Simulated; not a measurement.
# Al2 (singlet): one geometry, many settings at distance Al1–Al2 = 10.284 Å

What do other methods and options give for Al2 (singlet) at this geometry, and how long do they take?

Program: an electronic-structure code, Gaussian basis. Level of theory: the settings change from run to run. These are calculated values, not measurements.

18 further runs of the same task are left out: 1 for a mislabelled method, 13 that didn't finish, 4 set aside as unsound or not needed.

### Step 1. What is computed

The geometry derives from a PBE0/def2-TZVP stationary point (not a proven minimum). One bond is set to the value named and the two fragments are kept rigid.

2 atoms, charge 0, spin multiplicity 1.

Atoms are counted from 1 here; the program's logs count them from 0.

No contacts short enough for the rule that draws bonds.

### Step 2. CCSDT(Q)/B on RHF/6-31G

Input file in.yaml:

```yaml
crystal:
  periodic: [false, false, false]
  atoms:
    - {symbol: Al, position_ang: [0.000000, 0.000000, 0.000000]}
    - {symbol: Al, position_ang: [0.000000, 0.000000, 10.284000]}
basis:
  gaussian: {orbitals: 6-31G}
magnetization: {spin_polarized: false}
correlation: {method: ccsdt_q_b, electrons: outside_noble_gas}
scf: {lower_state_search: light}
output: {forces: true}
```

On the command line:

```sh
$ dft run in.yaml --threads 1 --pin off --events-out ev --progress --plain --max-ram 2393MiB
```

The log of the run, cut to the lines that bear on the results:

```text
Functional definition: HF
  name "HF"
  cite "Fock, Z. Phys. 61, 126 (1930) doi:10.1007/BF01340294"
  parent pbe
[...]
463 factors; integrals over basis functions are off by at most 3.3e-8 eV
[...]
mean field -13159.33723044 eV, -483.5967234994 hartree, gradient 2.2e-6 eV, S^2 0.000000; 19 other end points of the search recorded, 0 dependent functions left out; unrestricted orbitals would lower it
[...]
determinant -13159.33723044 eV, -483.5967234994 hartree, with singles and doubles -13163.17539549 eV, -483.7377734634 hartree
determinant -13159.32619112 eV, -483.5963178119 hartree, with singles and doubles -13163.17089276 eV, -483.7376079912 hartree
determinant -13159.31434886 eV, -483.5958826168 hartree, with singles and doubles -13163.17066600 eV, -483.7375996578 hartree
determinant -13159.29559313 eV, -483.5951933565 hartree, with singles and doubles -13163.16537208 eV, -483.7374051099 hartree
determinant -13159.29553882 eV, -483.5951913607 hartree, with singles and doubles -13163.16515263 eV, -483.7373970453 hartree
determinant -13159.29491637 eV, -483.5951684862 hartree, with singles and doubles -13163.16489559 eV, -483.7373875995 hartree
determinant -13159.33723044 eV, -483.5967234994 hartree, with singles and doubles -13163.84781387 eV, -483.7624843832 hartree
determinant -13159.32619112 eV, -483.5963178119 hartree, with singles and doubles -13163.84751388 eV, -483.7624733587 hartree
determinant -13159.31434886 eV, -483.5958826168 hartree, with singles and doubles -13163.85007909 eV, -483.7625676284 hartree
determinant -13159.29559313 eV, -483.5951933565 hartree, with singles and doubles -13163.84888160 eV, -483.7625236214 hartree
determinant -13159.29553882 eV, -483.5951913607 hartree, with singles and doubles -13163.84859525 eV, -483.7625130982 hartree
determinant -13159.29491637 eV, -483.5951684862 hartree, with singles and doubles -13163.84858031 eV, -483.7625125493 hartree
[...]
unrestricted determinant -13162.37618108 eV, -483.7084028758 hartree, S^2 1.0002
10 core orbitals not correlated: weight in the atoms' cores, before any rotation towards them, 1.000 or more for the frozen orbitals, at most 0.000 for the correlated occupied ones
reference -13159.33723044 eV, -483.5967234994 hartree; 3, 3 occupied and 13, 13 virtual orbitals, 463 factors
second order -4.19229162 eV of doubles, -0.00000000 eV of singles
cycle   1  -2.19791617 eV  change   -8.9e-1 eV  update   1.7e-1
[...]
cycle  33  -4.63287415 eV  change   -1.1e-8 eV  update   3.4e-9
perturbative correction -0.00161749 eV, -0.0000594415 hartree
WARN: these amplitudes may be one of several solutions (largest doubles amplitude 1.00, level shift 7.24 eV)
[...]
Total energy: -13163.97172207 eV, -483.7670379255 hartree
Atom 0 at     0.000000     0.000000     0.000000 Å, force     0.000000     0.000000    -0.000733 eV/Å
Atom 1 at     0.000000     0.000000    10.284000 Å, force     0.000000     0.000000     0.000733 eV/Å
Dipole moment:     0.000000    -0.000000     0.000000 e Å
```

Wall time 6 s (1 thread of Arm Neoverse V1, shared host).

From the report: correlation -4.6345 eV; T1 0.033; largest double amplitude 1.00. The report flags that the cluster equations may have other roots.

### Step 3. NEVPT2(10,6)/cc-pVDZ

Input file in.yaml:

```yaml
crystal:
  periodic: [false, false, false]
  atoms:
    - {symbol: Al, position_ang: [0.000000, 0.000000, 0.000000]}
    - {symbol: Al, position_ang: [0.000000, 0.000000, 10.284000]}
basis:
  gaussian: {orbitals: cc-pVDZ}
correlation: {method: sc_nevpt2, electrons: all, active_space: {window: {electrons: 10, orbitals: 6}, states: [{multiplicity: 1, weights: [1, 1, 0.5, 1]}, {multiplicity: 3, weights: [1]}], root: 3}}
output: {forces: true}
```

Launched as before.

The log of the run, cut to the lines that bear on the results:

```text
Functional definition: HF
  name "HF"
  cite "Fock, Z. Phys. 61, 126 (1930) doi:10.1007/BF01340294"
  parent pbe
[...]
603 factors; integrals over basis functions are off by at most 2.6e-8 eV
[...]
mean field -13160.18968795 eV, -483.6280507351 hartree, gradient 9.2e-7 eV, S^2 0.000000; 19 other end points of the search recorded, 0 dependent functions left out; unrestricted orbitals would lower it
reference -13160.18968795 eV, -483.6280507351 hartree; 13, 13 occupied and 23, 23 virtual orbitals, 603 factors
state -13163.19301418 eV, -483.7384209384 hartree
state -13157.70870704 eV, -483.5368763684 hartree
state -13157.59069159 eV, -483.5325393807 hartree
state -13157.51619754 eV, -483.5298017746 hartree
state -13163.19301418 eV, -483.7384209384 hartree; corrected -13164.87646396 eV, -483.8002865768 hartree
state -13157.70870704 eV, -483.5368763684 hartree; corrected -13159.30440451 eV, -483.5955171688 hartree
state -13157.59069159 eV, -483.5325393807 hartree; corrected -13159.34324991 eV, -483.5969447111 hartree
state -13157.51619754 eV, -483.5298017746 hartree; corrected -13159.36992185 eV, -483.5979248868 hartree
state -13163.19301490 eV, -483.7384209650 hartree
state -13163.19301490 eV, -483.7384209650 hartree; corrected -13164.87646427 eV, -483.8002865883 hartree
WARN: 2 active orbitals are nearly empty or full. The corrections depend on them more than the energy does, and are more stable in an active space without them
[...]
Total energy: -13159.36992185 eV, -483.5979248868 hartree
Atom 0 at     0.000000     0.000000     0.000000 Å, force    -0.000000     0.000000     0.152800 eV/Å
Atom 1 at     0.000000     0.000000    10.284000 Å, force     0.000000    -0.000000    -0.152800 eV/Å
Dipole moment:    -0.000000     0.000000    10.177373 e Å
```

It took 9 s on 1 thread of Arm Neoverse V1, shared host.

From the report: The report marks this result as in doubt.

### Step 4. MRCISD+Q(relaxed)(2,6)/def2-SVP

Input file in.yaml:

```yaml
crystal:
  periodic: [false, false, false]
  atoms:
    - {symbol: Al, position_ang: [0.000000, 0.000000, 0.000000]}
    - {symbol: Al, position_ang: [0.000000, 0.000000, 10.284000]}
basis:
  gaussian: {orbitals: def2-SVP}
correlation: {method: fic_mrcisd_q_relaxed, electrons: outside_noble_gas, active_space: {window: {electrons: 2, orbitals: 6}}}
accuracy: high
```

The command is unchanged.

The log of the run, cut to the lines that bear on the results:

```text
Functional definition: HF
  name "HF"
  cite "Fock, Z. Phys. 61, 126 (1930) doi:10.1007/BF01340294"
  parent pbe
[...]
467 factors; integrals over basis functions are off by at most 3.9e-9 eV
[...]
mean field -13155.56249776 eV, -483.4580046320 hartree, gradient 1.7e-8 eV, S^2 0.000000; 19 other end points of the search recorded, 0 dependent functions left out; unrestricted orbitals would lower it
reference -13155.56249776 eV, -483.4580046320 hartree; 13, 13 occupied and 23, 23 virtual orbitals, 467 factors
state -13158.71387828 eV, -483.5738157303 hartree
contracted CI cycle   1: correlation 0.00000000 eV, 0.0000000000 hartree, residual 7.79e0 eV
contracted CI cycle   2: correlation -2.21166389 eV, -0.0812771487 hartree, residual 1.69e0 eV
contracted CI cycle   3: correlation -2.34944021 eV, -0.0863403352 hartree, residual 5.16e-1 eV
contracted CI cycle   4: correlation -2.36075353 eV, -0.0867560922 hartree, residual 1.43e-1 eV
[...]
contracted CI cycle  11: correlation -2.36167913 eV, -0.0867901072 hartree, residual 8.48e-4 eV
contracted CI cycle  12: correlation -2.36167915 eV, -0.0867901081 hartree, residual 2.39e-4 eV
contracted CI cycle  13: correlation -2.36167916 eV, -0.0867901082 hartree, residual 9.33e-5 eV
contracted CI cycle  14: correlation -2.36167916 eV, -0.0867901082 hartree, residual 3.61e-5 eV
contracted CI cycle  15: correlation -2.36167916 eV, -0.0867901082 hartree, residual 1.09e-5 eV
contracted CI cycle  16: correlation -2.36167916 eV, -0.0867901082 hartree, residual 4.05e-6 eV
contracted CI cycle  17: correlation -2.36167916 eV, -0.0867901082 hartree, residual 1.63e-6 eV
state -13158.71387828 eV, -483.5738157303 hartree; corrected -13161.33920735 eV, -483.6702947939 hartree
the orbitals are reached from a further start. From the first start the search ends at -13158.71132899 eV, -483.5737220454 hartree
WARN: part of the search for orbitals was left unfinished (see `second_try_failure`), so a lower minimum may have been missed
WARN: 2 active orbitals are nearly empty or full. The corrections depend on them more than the energy does, and are more stable in an active space without them
Total energy: -13161.33920735 eV, -483.6702947939 hartree
```

Wall time 35 s (1 thread of Arm Neoverse V1, shared host).

From the report: 36 determinants; active occupations 0.94, 0.94, 0.06, 0.06, 0.00, 0.00. The report marks this result as in doubt.

### Step 5. BCCD on RHF/pcseg-2

Input file in.yaml:

```yaml
crystal:
  periodic: [false, false, false]
  atoms:
    - {symbol: Al, position_ang: [0.000000, 0.000000, 0.000000]}
    - {symbol: Al, position_ang: [0.000000, 0.000000, 10.284000]}
basis:
  gaussian: {orbitals: pcseg-2}
magnetization: {spin_polarized: false}
correlation: {method: bccd, electrons: outside_noble_gas}
```

Launched as before.

The log of the run, cut to the lines that bear on the results:

```text
Functional definition: HF
  name "HF"
  cite "Fock, Z. Phys. 61, 126 (1930) doi:10.1007/BF01340294"
  parent pbe
[...]
438 factors; integrals over basis functions are off by at most 8.2e-5 eV
[...]
mean field -13160.18625442 eV, -483.6279245553 hartree, gradient 2.2e-6 eV, S^2 0.000000; 18 other end points of the search recorded, 0 dependent functions left out; unrestricted orbitals would lower it
[...]
determinant -13160.18625442 eV, -483.6279245553 hartree, with singles and doubles -13164.64205007 eV, -483.7916720252 hartree
determinant -13160.14579848 eV, -483.6264378268 hartree, with singles and doubles -13164.63493816 eV, -483.7914106673 hartree
determinant -13160.12650545 eV, -483.6257288212 hartree, with singles and doubles -13164.63008371 eV, -483.7912322695 hartree
determinant -13160.12322425 eV, -483.6256082392 hartree, with singles and doubles -13164.62950467 eV, -483.7912109904 hartree
[...]
determinant -13160.12322425 eV, -483.6256082392 hartree, with singles and doubles -13165.21441115 eV, -483.8127059069 hartree
determinant -13160.12650545 eV, -483.6257288212 hartree, with singles and doubles -13164.63008289 eV, -483.7912322394 hartree
determinant -13160.12650545 eV, -483.6257288212 hartree, with singles and doubles -13165.21453654 eV, -483.8127105150 hartree
unrestricted determinant -13163.20103740 eV, -483.7387157865 hartree, S^2 1.0132
10 core orbitals not correlated: weight in the atoms' cores, before any rotation towards them, 1.000 or more for the frozen orbitals, at most 0.000 for the correlated occupied ones
reference -13160.18625442 eV, -483.6279245553 hartree; 3, 3 occupied and 55, 55 virtual orbitals, 438 factors
second order -4.63233087 eV of doubles, -0.00000000 eV of singles
cycle   1  -5.08531723 eV  change   -5.7e-2 eV  update   2.2e-2
[...]
cycle  15  -5.03083938 eV  change    1.3e-6 eV  update   1.2e-6
WARN: these amplitudes may be one of several solutions (largest doubles amplitude 0.87, level shift 6.63 eV)
Total energy: -13165.21709380 eV, -483.8128044924 hartree
```

Run time: 16 s. Hardware: 1 thread of Arm Neoverse V1, shared host.

From the report: correlation -5.0308 eV; largest double amplitude 0.87. The report flags that the cluster equations may have other roots.

### Step 6. CCSD(T) on UHF/cc-pVTZ-DK

Input file in.yaml:

```yaml
crystal:
  periodic: [false, false, false]
  atoms:
    - {symbol: Al, position_ang: [0.000000, 0.000000, 0.000000]}
    - {symbol: Al, position_ang: [0.000000, 0.000000, 10.284000]}
basis:
  gaussian: {orbitals: cc-pVTZ-DK}
magnetization: {spin_polarized: true, initial_magnetization: 0}
correlation: {method: ccsd_t, electrons: valence}
```

Launched as before.

The log of the run, cut to the lines that bear on the results:

```text
Functional definition: HF
  name "HF"
  cite "Fock, Z. Phys. 61, 126 (1930) doi:10.1007/BF01340294"
  parent pbe
[...]
434 factors; integrals over basis functions are off by at most 5.4e-5 eV
[...]
mean field -13187.42987636 eV, -484.6291091952 hartree, gradient 6.4e-9 eV, S^2 1.038968; 35 other end points of the search recorded, 0 dependent functions left out
determinant -13187.42987636 eV, -484.6291091952 hartree, with singles and doubles -13190.29321639 eV, -484.7343350006 hartree
determinant -13187.42973747 eV, -484.6291040910 hartree, with singles and doubles -13190.29519506 eV, -484.7344077152 hartree
determinant -13187.42871227 eV, -484.6290664157 hartree, with singles and doubles -13190.29188362 eV, -484.7342860221 hartree
determinant -13187.42825098 eV, -484.6290494637 hartree, with singles and doubles -13190.28898924 eV, -484.7341796555 hartree
[...]
determinant -13184.20825135 eV, -484.5107166597 hartree, with singles and doubles -13189.20926467 eV, -484.6945005094 hartree
determinant -13184.19619712 eV, -484.5102736750 hartree, with singles and doubles -13189.20495857 eV, -484.6943422633 hartree
determinant -13184.16545958 eV, -484.5091440911 hartree, with singles and doubles -13189.19850324 eV, -484.6941050342 hartree
determinant -13184.16477499 eV, -484.5091189329 hartree, with singles and doubles -13189.19820615 eV, -484.6940941162 hartree
10 core orbitals not correlated: weight in the atoms' cores, before any rotation towards them, 1.000 or more for the frozen orbitals, at most 0.000 for the correlated occupied ones
reference -13187.42987636 eV, -484.6291091952 hartree; 3, 3 occupied and 55, 55 virtual orbitals, 434 factors
second order -1.95043119 eV of doubles, -0.00000000 eV of singles
cycle   1  -2.77264165 eV  change    1.6e-6 eV  update   3.0e-6
perturbative correction -0.06200985 eV, -0.0022788200 hartree
Total energy: -13190.26452786 eV, -484.7332807165 hartree
Relativity: scalar
```

Run time: 30 s. Hardware: 1 thread of Arm Neoverse V1, shared host.

From the report: ⟨S²⟩ of the determinant 1.039 (pure singlet: 0.00); correlation -2.8347 eV; T1 0.018; largest double amplitude 0.10. The determinant is far from a pure spin state, so its energy mixes those of several spin states (harmless only where they are near-degenerate, as at dissociation).

### Step 7. The runs in one table

 † marks a result that the program doubts.

| level | correlated | functions | energy (eV) | time |
| --- | --- | --- | --- | --- |
| CCSDT(Q)/B on RHF/6-31G † | outside noble gas | 26 | -13163.9717 | 6 s |
| NEVPT2(10,6)/cc-pVDZ (excited root 3 of an average) † | all | 36 | -13159.3699 | 9 s |
| MRCISD+Q(relaxed)(2,6)/def2-SVP † | outside noble gas | 36 | -13161.3392 | 35 s |
| BCCD on RHF/pcseg-2 † | outside noble gas | 68 | -13165.2171 | 16 s |
| CCSD(T) on UHF/cc-pVTZ-DK | valence | 68 | -13190.2645 | 30 s |

### Step 8. Outcome

| quantity | value |
| --- | --- |
| runs | 5 |
| quickest | CCSDT(Q)/B on RHF/6-31G †, 6 s |
| slowest | MRCISD+Q(relaxed)(2,6)/def2-SVP †, 35 s |

In words: Total energies in different bases, with other cores or another treatment of relativity can't be set against each other. MRCISD+Q(relaxed)(2,6)/def2-SVP † took 6 times as long as CCSDT(Q)/B on RHF/6-31G †; the jobs differ in more than the method.
